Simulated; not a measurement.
# CHSi (doublet): one geometry, many settings at distance C2–H3 = 0.851 Å

What do other methods and options give for CHSi (doublet) at this geometry, and how long do they take?

Method: the settings change from run to run; program: unnamed code, Gaussian basis.

16 further runs of the same task are left out: 10 that didn't finish, 6 set aside as unsound or not needed.

## Step 1: The geometry

The geometry derives from a PBE0/def2-TZVP stationary point (not a proven minimum). One bond is set to the value named and the two fragments are kept rigid.

3 atoms, charge 0, spin multiplicity 2.

Atoms are counted from 1 here; the program's logs count them from 0.

Bond lengths: Si1–C2 1.682 Å, C2–H3 0.851 Å. Angles: Si1–C2–H3 180.0°.

## Step 2: CCSD on ROHF/cc-pVDZ

File in.yaml:

```yaml
crystal:
  periodic: [false, false, false]
  atoms:
    - {symbol: Si, position_ang: [0.000000, 0.000000, 1.405301]}
    - {symbol: C, position_ang: [0.000000, 0.000000, -0.277150]}
    - {symbol: H, position_ang: [0.000000, 0.000000, -1.128150]}
basis:
  gaussian: {orbitals: cc-pVDZ}
magnetization: {spin_polarized: false, initial_magnetization: 1}
hamiltonian: {pseudopotentials: {relativity: none}}
correlation: {method: ccsd, electrons: valence}
accuracy: high
scf: {lower_state_search: off}
```

Run with:

```console
$ dft run in.yaml --threads 1 --pin off --events-out ev --progress --plain --max-ram 2393MiB
```

Output (excerpt; [...] marks lines left out):

```text
Functional definition: HF
  name "HF"
  cite "Fock, Z. Phys. 61, 126 (1930) doi:10.1007/BF01340294"
  parent pbe
[...]
707 factors; integrals over basis functions are off by at most 3.8e-9 eV
[...]
mean field -8903.30947255 eV, -327.1905882365 hartree, gradient 5.7e-8 eV, S^2 0.750000; 0 other end points of the search recorded, 0 dependent functions left out
6 core orbitals not correlated: weight in the atoms' cores, before any rotation towards them, 1.000 or more for the frozen orbitals, at most 0.000 for the correlated occupied ones
reference -8903.30947255 eV, -327.1905882365 hartree; 5, 4 occupied and 26, 27 virtual orbitals, 707 factors
second order -4.96648309 eV of doubles, -0.04416908 eV of singles
cycle   1  -5.49275743 eV  change   -4.8e-1 eV  update   7.8e-2
[...]
cycle  26  -5.78169038 eV  change   1.7e-11 eV  update  6.2e-10
Total energy: -8909.09116294 eV, -327.4030614391 hartree
Checks for a lower state left out: stability, starts, cluster_reference, orbital_swaps, neighbouring_geometries, increment
```

Wall time 0.87 s (1 thread of Arm Neoverse V1, shared host).

From the report: correlation -5.7817 eV; T1 0.023; largest double amplitude 0.12.

## Step 3: MRCISD+Q(3,4)/def2-SVP

File in.yaml:

```yaml
crystal:
  periodic: [false, false, false]
  atoms:
    - {symbol: Si, position_ang: [0.000000, 0.000000, 1.405301]}
    - {symbol: C, position_ang: [0.000000, 0.000000, -0.277150]}
    - {symbol: H, position_ang: [0.000000, 0.000000, -1.128150]}
basis:
  gaussian: {orbitals: def2-SVP}
magnetization: {spin_polarized: false, initial_magnetization: 1}
hamiltonian: {pseudopotentials: {relativity: scalar}}
correlation: {method: fic_mrcisd_q, electrons: valence, active_space: {window: {electrons: 3, orbitals: 4}, states: [{multiplicity: 2, weights: [0.5, 0.5, 1, 0.5]}, {multiplicity: 4, weights: [1]}], root: 1}}
```

The command is unchanged.

Output:

```text
Functional definition: HF
  name "HF"
  cite "Fock, Z. Phys. 61, 126 (1930) doi:10.1007/BF01340294"
  parent pbe
  exchange = exact_x
  correlation = 0
581 factors; integrals over basis functions are off by at most 1.8e-7 eV
mean field evaluation 1: about -8913.4237 eV, gradient 2.1e1 eV
mean field evaluation 2: about -8913.4242 eV, gradient 2.1e1 eV
mean field evaluation 4: about -8915.0447 eV, gradient 2.5e0 eV
mean field evaluation 8: about -8915.0947 eV, gradient 1.4e-1 eV
mean field evaluation 16: about -8912.6377 eV, gradient 3.7e-3 eV
mean field evaluation 32: about -8905.5058 eV, gradient 2.9e-3 eV
mean field evaluation 64: about -8907.1105 eV, gradient 6.3e0 eV
mean field -8915.09527098 eV, -327.6237083399 hartree, gradient 1.5e-6 eV, S^2 0.750000; 8 other end points of the search recorded, 0 dependent functions left out
reference -8915.09527098 eV, -327.6237083399 hartree; 11, 10 occupied and 26, 27 virtual orbitals, 581 factors
state -8915.89486436 eV, -327.6530928545 hartree
state -8915.87671140 eV, -327.6524257458 hartree
state -8912.34234662 eV, -327.5225402358 hartree
state -8912.31369789 eV, -327.5214874143 hartree
contracted CI cycle   1: correlation 0.00000000 eV, 0.0000000000 hartree, residual 1.82e1 eV
contracted CI cycle   2: correlation -4.55456142 eV, -0.1673770450 hartree, residual 2.98e0 eV
contracted CI cycle   3: correlation -4.71385763 eV, -0.1732310728 hartree, residual 8.83e-1 eV
contracted CI cycle   4: correlation -4.73124466 eV, -0.1738700344 hartree, residual 3.07e-1 eV
contracted CI cycle   5: correlation -4.73332073 eV, -0.1739463286 hartree, residual 9.78e-2 eV
contracted CI cycle   6: correlation -4.73351186 eV, -0.1739533524 hartree, residual 3.12e-2 eV
contracted CI cycle   7: correlation -4.73353154 eV, -0.1739540755 hartree, residual 1.11e-2 eV
contracted CI cycle   8: correlation -4.73353410 eV, -0.1739541695 hartree, residual 4.11e-3 eV
contracted CI cycle   9: correlation -4.73353443 eV, -0.1739541819 hartree, residual 1.46e-3 eV
contracted CI cycle  10: correlation -4.73353448 eV, -0.1739541835 hartree, residual 5.44e-4 eV
state -8915.89486436 eV, -327.6530928545 hartree; corrected -8921.06607057 eV, -327.8431311777 hartree
contracted CI cycle   1: correlation 0.00000000 eV, 0.0000000000 hartree, residual 1.82e1 eV
contracted CI cycle   2: correlation -4.55857699 eV, -0.1675246145 hartree, residual 3.03e0 eV
contracted CI cycle   3: correlation -4.72262867 eV, -0.1735534026 hartree, residual 8.93e-1 eV
contracted CI cycle   4: correlation -4.74057048 eV, -0.1742127518 hartree, residual 3.09e-1 eV
contracted CI cycle   5: correlation -4.74268517 eV, -0.1742904652 hartree, residual 9.91e-2 eV
contracted CI cycle   6: correlation -4.74288064 eV, -0.1742976489 hartree, residual 3.21e-2 eV
contracted CI cycle   7: correlation -4.74290146 eV, -0.1742984139 hartree, residual 1.14e-2 eV
contracted CI cycle   8: correlation -4.74290416 eV, -0.1742985130 hartree, residual 4.19e-3 eV
contracted CI cycle   9: correlation -4.74290451 eV, -0.1742985258 hartree, residual 1.50e-3 eV
contracted CI cycle  10: correlation -4.74290455 eV, -0.1742985275 hartree, residual 5.57e-4 eV
state -8915.87671140 eV, -327.6524257458 hartree; corrected -8921.05774703 eV, -327.8428252932 hartree
contracted CI cycle   1: correlation 0.00000000 eV, 0.0000000000 hartree, residual 1.79e1 eV
contracted CI cycle   2: correlation -4.48743062 eV, -0.1649100334 hartree, residual 2.32e0 eV
contracted CI cycle   3: correlation -4.60289958 eV, -0.1691534394 hartree, residual 6.61e-1 eV
contracted CI cycle   4: correlation -4.61408188 eV, -0.1695643814 hartree, residual 2.37e-1 eV
contracted CI cycle   5: correlation -4.61538810 eV, -0.1696123843 hartree, residual 7.93e-2 eV
contracted CI cycle   6: correlation -4.61553373 eV, -0.1696177360 hartree, residual 2.75e-2 eV
contracted CI cycle   7: correlation -4.61555336 eV, -0.1696184573 hartree, residual 1.08e-2 eV
contracted CI cycle   8: correlation -4.61555643 eV, -0.1696185701 hartree, residual 4.28e-3 eV
contracted CI cycle   9: correlation -4.61555687 eV, -0.1696185866 hartree, residual 1.67e-3 eV
contracted CI cycle  10: correlation -4.61555694 eV, -0.1696185889 hartree, residual 6.23e-4 eV
state -8912.34234662 eV, -327.5225402358 hartree; corrected -8917.37505070 eV, -327.7074886993 hartree
contracted CI cycle   1: correlation 0.00000000 eV, 0.0000000000 hartree, residual 1.79e1 eV
contracted CI cycle   2: correlation -4.50590752 eV, -0.1655890473 hartree, residual 2.37e0 eV
contracted CI cycle   3: correlation -4.62392771 eV, -0.1699262093 hartree, residual 6.77e-1 eV
contracted CI cycle   4: correlation -4.63547752 eV, -0.1703506567 hartree, residual 2.44e-1 eV
contracted CI cycle   5: correlation -4.63687668 eV, -0.1704020749 hartree, residual 8.17e-2 eV
contracted CI cycle   6: correlation -4.63703244 eV, -0.1704077989 hartree, residual 2.78e-2 eV
contracted CI cycle   7: correlation -4.63705295 eV, -0.1704085528 hartree, residual 1.10e-2 eV
contracted CI cycle   8: correlation -4.63705616 eV, -0.1704086707 hartree, residual 4.44e-3 eV
contracted CI cycle   9: correlation -4.63705664 eV, -0.1704086882 hartree, residual 1.77e-3 eV
contracted CI cycle  10: correlation -4.63705671 eV, -0.1704086908 hartree, residual 6.65e-4 eV
state -8912.31369789 eV, -327.5214874143 hartree; corrected -8917.37295072 eV, -327.7074115263 hartree
state -8913.18218420 eV, -327.5534036975 hartree
contracted CI cycle   1: correlation 0.00000000 eV, 0.0000000000 hartree, residual 1.77e1 eV
contracted CI cycle   2: correlation -4.42647632 eV, -0.1626700043 hartree, residual 2.15e0 eV
contracted CI cycle   3: correlation -4.52978822 eV, -0.1664666467 hartree, residual 6.28e-1 eV
contracted CI cycle   4: correlation -4.54024943 eV, -0.1668510889 hartree, residual 2.26e-1 eV
contracted CI cycle   5: correlation -4.54141606 eV, -0.1668939619 hartree, residual 6.79e-2 eV
contracted CI cycle   6: correlation -4.54152010 eV, -0.1668977853 hartree, residual 2.29e-2 eV
contracted CI cycle   7: correlation -4.54153255 eV, -0.1668982430 hartree, residual 8.57e-3 eV
contracted CI cycle   8: correlation -4.54153419 eV, -0.1668983029 hartree, residual 2.77e-3 eV
contracted CI cycle   9: correlation -4.54153436 eV, -0.1668983093 hartree, residual 1.04e-3 eV
contracted CI cycle  10: correlation -4.54153438 eV, -0.1668983102 hartree, residual 4.04e-4 eV
state -8913.18218420 eV, -327.5534036975 hartree; corrected -8918.13797117 eV, -327.7355255096 hartree
Total energy: -8921.05774703 eV, -327.8428252932 hartree
Relativity: scalar
```

Run time: 2.3 s. Hardware: 1 thread of Arm Neoverse V1, shared host.

From the report: 12 determinants; active occupations (of the averaged states) 1.14, 1.09, 0.56, 0.21.

## Step 4: CCSDT(Q) on ROHF/cc-pVDZ

File in.yaml:

```yaml
crystal:
  periodic: [false, false, false]
  atoms:
    - {symbol: Si, position_ang: [0.000000, 0.000000, 1.405301]}
    - {symbol: C, position_ang: [0.000000, 0.000000, -0.277150]}
    - {symbol: H, position_ang: [0.000000, 0.000000, -1.128150]}
basis:
  gaussian: {orbitals: cc-pVDZ}
magnetization: {spin_polarized: false, initial_magnetization: 1}
correlation: {method: ccsdt_q, electrons: outside_noble_gas, diis_vectors: 4}
scf: {lower_state_search: off}
```

The command is unchanged.

Output (excerpt; [...] marks lines left out):

```text
Functional definition: HF
  name "HF"
  cite "Fock, Z. Phys. 61, 126 (1930) doi:10.1007/BF01340294"
  parent pbe
[...]
658 factors; integrals over basis functions are off by at most 1.9e-7 eV
[...]
mean field -8903.30947252 eV, -327.1905882351 hartree, gradient 2.6e-6 eV, S^2 0.750000; 0 other end points of the search recorded, 0 dependent functions left out
6 core orbitals not correlated: weight in the atoms' cores, before any rotation towards them, 1.000 or more for the frozen orbitals, at most 0.000 for the correlated occupied ones
reference -8903.30947252 eV, -327.1905882351 hartree; 5, 4 occupied and 26, 27 virtual orbitals, 658 factors
second order -4.96648311 eV of doubles, -0.04416908 eV of singles
cycle   1  -5.49275680 eV  change   -4.8e-1 eV  update   9.2e-2
[...]
cycle  23  -6.05851695 eV  change    2.5e-7 eV  update   3.6e-7
perturbative correction -0.02224867 eV, -0.0008176236 hartree
Total energy: -8909.39023813 eV, -327.4140522498 hartree
Checks for a lower state left out: stability, starts, cluster_reference, orbital_swaps, neighbouring_geometries, increment
```

It took 8 s on 1 thread of Arm Neoverse V1, shared host.

From the report: correlation -6.0808 eV; T1 0.024; largest double amplitude 0.14.

## Step 5: CISD/cc-pVDZ

Edit in.yaml of step 4 so:

```diff
@@ -9,3 +9,4 @@
 magnetization: {spin_polarized: false, initial_magnetization: 1}
-correlation: {method: ccsdt_q, electrons: outside_noble_gas, diis_vectors: 4}
+correlation: {active_space: {ras: {orbitals: [4, 1, 26], electrons: 9, max_holes: 2, max_particles: 2}, fixed_orbitals: true}}
 scf: {lower_state_search: off}
+output: {forces: true}
```

Same command.

Output (excerpt; [...] marks lines left out):

```text
Functional definition: HF
  name "HF"
  cite "Fock, Z. Phys. 61, 126 (1930) doi:10.1007/BF01340294"
  parent pbe
[...]
360 factors; integrals over basis functions are off by at most 9.4e-4 eV
[...]
mean field -8903.30943496 eV, -327.1905868548 hartree, gradient 2.5e-6 eV, S^2 0.750000; 0 other end points of the search recorded, 0 dependent functions left out
reference -8903.30943496 eV, -327.1905868548 hartree; 11, 10 occupied and 26, 27 virtual orbitals, 360 factors
state -8908.67369225 eV, -327.3877196742 hartree
[...]
Total energy: -8908.67369225 eV, -327.3877196742 hartree
Atom 0 at     0.000000     0.000000     1.405301 Å, force     0.000000    -0.000000     0.582591 eV/Å
Atom 1 at     0.000000     0.000000    -0.277150 Å, force    -0.000000    -0.000000    17.790152 eV/Å
Atom 2 at     0.000000     0.000000    -1.128150 Å, force     0.000000     0.000000   -18.372743 eV/Å
Dipole moment:    -0.000000    -0.000000    -0.051922 e Å
Checks for a lower state left out: starts, cluster_reference, orbital_swaps, neighbouring_geometries, increment
```

Run time: 1.5 s. Hardware: 1 thread of Arm Neoverse V1, shared host.

From the report: 8,097 determinants.

(Part 1 of 2 ends here.)
